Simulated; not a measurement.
System: CsCl-type TlBr. Method: r²SCAN (plane waves, PAW).

Run with plane-wave cutoff 560 eV, 8×8×8 k mesh, Fermi–Dirac smearing 0.01 eV, scalar-relativistic PAW data made under PBE.

A third-order Birch–Murnaghan fit to the energies gives V0 = 31.922 Å³/atom, B0 = 24.6 GPa, B′ = 5.1.

```csv
V (Å³/atom),P (GPa)
30.008,1.777
30.647,___
31.285,___
31.923,-0.001
32.562,-0.464
33.200,-0.874
33.839,___
```

### Question
Estimate the withheld pressures from this fit; the answers are the runs' own values.

### Answer

- 30.647, P (GPa): 1.111
- 31.285, P (GPa): 0.521
- 33.839, P (GPa): -1.236

The formula P = (3/2) B0 (x^(7/3) − x^(5/3)) [1 + (3/4)(B′ − 4)(x^(2/3) − 1)] with x = V0/V meets the computed pressures within 0.01 GPa when these rounded values are put in.

Measured, for comparison: equilibrium volume per atom 31.62 Å³/atom (temperature not stated, not corrected to a static lattice; as tabulated in Du and Singh (2010), arXiv:1001.5458). Computed less measured: equilibrium volume per atom +0.9 %.

Spin–orbit coupling is not included; it can shift volumes and moduli of such heavy elements.

Static lattice: no zero-point or thermal effects.

It cost roughly 40 core-seconds of CPU time.

The program is an electronic-structure code.
